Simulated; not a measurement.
# NHS₂ (singlet): inputs that go wrong at distance N1–S2 = 1.305 Å

2 inputs are run for NHS₂ (singlet) as typed; the log has to tell whether the result can be used and what must change.

The runs use an electronic-structure code, Gaussian basis; the settings change from run to run.

## Step 1: The system

The geometry derives from a PBE0/def2-TZVP stationary point (not a proven minimum). One bond is set to the value named and the two fragments are kept rigid.

4 atoms, charge 0, spin multiplicity 1.

Atoms are counted from 1 here; the program's logs count them from 0.

Bond lengths: N1–S2 1.305 Å, N1–S3 1.617 Å, N1–H4 1.020 Å. Angles: S2–N1–S3 132.2°, S2–N1–H4 113.9°, S3–N1–H4 113.9°.

## Step 2: Attempt 1

in.yaml

```yaml
crystal:
  periodic: [false, false, false]
  atoms:
    - {symbol: N, position_ang: [0.000000, -0.466520, -0.115688]}
    - {symbol: S, position_ang: [0.000000, 0.062007, -1.308871]}
    - {symbol: S, position_ang: [0.000000, 0.188492, 1.363043]}
    - {symbol: H, position_ang: [0.000000, -1.486046, -0.115688]}
basis:
  gaussian: {orbitals: cc-pVDZ}
correlation: {method: fic_mrcisd_q, electrons: valence, active_space: {window: {electrons: 2, orbitals: 2}}}
magnetization: {spin_polarized: true, initial_magnetization: 0}
```

The run is started by

```
$ dft run in.yaml --threads 1 --pin off --events-out ev --progress --plain --max-ram 2393MiB
```

The log of the run:

```text
Error: invalid value for `correlation.active_space`: it starts from restricted Hartree–Fock orbitals; set hamiltonian.xc: hf without magnetization.spin_polarized
```

Run time: 0.03 s. Hardware: 1 thread of Arm Neoverse V2, shared host.

**Diagnosis.** The run was refused. An active space is asked on unrestricted orbitals. Fix: drop spin_polarized: true.

## Step 3: Attempt 2

in.yaml

```yaml
crystal:
  periodic: [false, false, false]
  atoms:
    - {symbol: N, position_ang: [0.300000, 0.362007, -1.308871]}
    - {symbol: S, position_ang: [0.000000, 0.062007, -1.308871]}
    - {symbol: S, position_ang: [0.000000, 0.188492, 1.363043]}
    - {symbol: H, position_ang: [0.000000, -1.486046, -0.115688]}
basis:
  gaussian: {orbitals: 6-31G}
magnetization: {spin_polarized: true, initial_magnetization: 0}
hamiltonian: {xc: hf}
accuracy: high
output: {forces: true, orbitals: {seedname: orbitals}}
```

The command is unchanged.

The log of the run:

```text
Functional definition: HF
  name "HF"
  cite "Fock, Z. Phys. 61, 126 (1930) doi:10.1007/BF01340294"
  parent pbe
  exchange = exact_x
  correlation = 0
819 factors; integrals over basis functions are off by at most 3.7e-9 eV
mean field evaluation 1: about -22588.1283 eV, gradient 2.6e1 eV
mean field evaluation 2: about -22588.2630 eV, gradient 2.6e1 eV
mean field evaluation 4: about -22592.0088 eV, gradient 5.4e0 eV
mean field evaluation 8: about -22592.4938 eV, gradient 3.0e-1 eV
mean field evaluation 16: about -22592.5059 eV, gradient 4.1e-2 eV
mean field evaluation 32: about -22592.5049 eV, gradient 1.3e-7 eV
mean field evaluation 64: about -22592.4765 eV, gradient 5.5e-1 eV
mean field evaluation 96: about -22593.0790 eV, gradient 8.9e-6 eV
mean field evaluation 128: about -22592.9785 eV, gradient 4.1e-1 eV
mean field evaluation 160: about -22592.1614 eV, gradient 1.4e0 eV
mean field evaluation 192: about -22592.6985 eV, gradient 1.2e0 eV
mean field evaluation 224: about -22592.9447 eV, gradient 8.0e-1 eV
mean field evaluation 256: about -22590.2671 eV, gradient 7.2e0 eV
mean field evaluation 288: about -22592.3411 eV, gradient 6.1e-1 eV
mean field evaluation 320: about -22590.7745 eV, gradient 7.3e0 eV
mean field evaluation 352: about -22592.3297 eV, gradient 5.6e-1 eV
mean field evaluation 384: about -22591.3902 eV, gradient 7.0e-1 eV
mean field evaluation 416: about -22588.0456 eV, gradient 8.4e0 eV
mean field -22593.09666863 eV, -830.2809884211 hartree, gradient 2.9e-8 eV, S^2 1.203938; 9 other end points of the search recorded, 0 dependent functions left out
the calculation of the forces begins
reference -22593.09666863 eV, -830.2809884211 hartree; 20, 20 occupied and 17, 17 virtual orbitals, 819 factors
Total energy: -22593.09666863 eV, -830.2809884211 hartree
Atom 0 at     0.300000     0.362007    -1.308871 Å, force  2292.458253  2290.277037     0.393794 eV/Å
Atom 1 at     0.000000     0.062007    -1.308871 Å, force -2292.730100 -2291.057554    -0.431250 eV/Å
Atom 2 at     0.000000     0.188492     1.363043 Å, force    -0.139461    -0.290039     0.264106 eV/Å
Atom 3 at     0.000000    -1.486046    -0.115688 Å, force     0.411307     1.070557    -0.226650 eV/Å
Dipole moment:     0.414845     0.334290    -1.513538 e Å
```

It took 3.9 s on 1 thread of Arm Neoverse V2, shared host.

What is wrong: The run converged, which proves nothing about the input. One atom lies on top of another. The shortest distance is 0.42 Å, against 1.02 Å in the geometry of step 1. Its energy belongs to another geometry. To mend it, restore its position.

## Step 4: How the runs ended

| attempt | level | ended | cause | time |
| --- | --- | --- | --- | --- |
| 1 | MRCISD+Q(2,2)/cc-pVDZ | refused | an active space is asked on unrestricted orbitals | 0.03 s |
| 2 | HF/6-31G | converged | one atom lies on top of another | 3.9 s |

1 refused, 1 converged. The input that converges on a wrong geometry or spin is the dangerous one: no error points at it, so geometry and ⟨S²⟩ have to be checked.
